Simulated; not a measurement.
**Question.** ZrSe2 (CdI2 type, P-3m1) is relaxed with PBE in a plane-wave PAW code. What lattice parameters of the conventional cell result?

**Answer.** a = 3.801 Å, c = 6.892 Å.

**Question.** Give the free coordinates with the occupied sites.

**Answer.** In one choice of origin and axes:

| atom | site | symmetry | x | y | z |
|---|---|---|---|---|---|
| Zr | 1a | -3m. | 0.0000 | 0.0000 | 0.0000 |
| Se | 2d | 3m. | 0.3333 | 0.6667 | 0.2295 |

**Question.** Is it a metal or does it have a gap at this level?

**Answer.** A gap of 0.42 eV, indirect.

Measured, for comparison: gap (eV) 1.18 [fundamental, indirect; temperature not stated; sources disagree; as given in Miłosz Rybak, Tomasz Woźniak, Magdalena Birowska et al., Nanomaterials (2022), arXiv:2210.12074] against 0.42 (no spin–orbit coupling); a (Å) 3.770 [temperature not stated; as given in Torbjörn Björkman, The Journal of Chemical Physics (2014), arXiv:1406.2436] against 3.801; c (Å) 6.122 [temperature not stated; as given in Torbjörn Björkman, The Journal of Chemical Physics (2014), arXiv:1406.2436] against 6.892. The calculation is for a static lattice.

The PBE relaxation kept the symmetry of its start. The run is not spin-polarised. A crystal of weakly bound layers computed without a dispersion correction: the cell and the soft elastic constants depend strongly on that. Spin–orbit coupling is left out wherever it is not named.

Potentials: the later of the program's two PAW sets.
